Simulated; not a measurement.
According to r²SCAN+D4 (plane waves, PAW), Bi2Te3 in the trigonal phase (R-3m; Bi on 6c, Te on 3a, Te on 6c) relaxes to a = 4.401 Å, c = 31.598 Å. Bi has 6 nearest neighbours from 3.06 Å (octahedral); Te on 3a has 6 nearest neighbours from 3.26 Å (octahedral); Te on 6c has 3 nearest neighbours from 3.06 Å (trigonal pyramidal). Against the elements it lies at -0.27 eV/atom, with no fitted shifts.

The Kohn–Sham gap is 0.74 eV (direct). The valence maximum lies at Γ and the conduction minimum at Γ. HSE06 on the same cell gives 0.89 eV. Gap from r²SCAN+D4 with spin–orbit coupling: about 0.13 eV on the mesh and path. The electron mass is 0.092, 0.092, 0.50 mₑ (principal values). The hole mass is 0.15, 0.15, 0.48 mₑ (principal values).

The bulk modulus is 23.5 GPa. The relaxed-ion elastic constants in GPa are C11 = 68.1, C12 = 18.1, C13 = 16.7, C14 = -9.1, C33 = 28.9, C44 = 17.5. The elastic constants imply a Debye temperature near 153 K. Bader charges are Bi +0.78, Te -0.68 to -0.44 e.

Measured, for comparison: a (Å) 4.386 [temperature not stated; as given in Xin Luo, Michael B. Sullivan, Su Ying Quek, Physical Review B (2012), arXiv:1308.1523] against 4.401; c (Å) 30.497 [temperature not stated; as given in Xin Luo, Michael B. Sullivan, Su Ying Quek, Physical Review B (2012), arXiv:1308.1523] against 31.598; B₀ (GPa) 37.0 [temperature not stated; sources disagree; as given in Cormac Toher, Corey Oses, Jose J. Plata et al., Physical Review Materials (2017), arXiv:1611.05714] against 23.5. The calculation is for a static lattice.

The r²SCAN+D4 relaxation kept the symmetry of its start. The references are the lowest solids computed at this level, not always the standard phases. Scalar-relativistic: spin–orbit coupling is off unless named, which matters more the heavier the elements.

Potentials: the later of the program's two PAW sets.
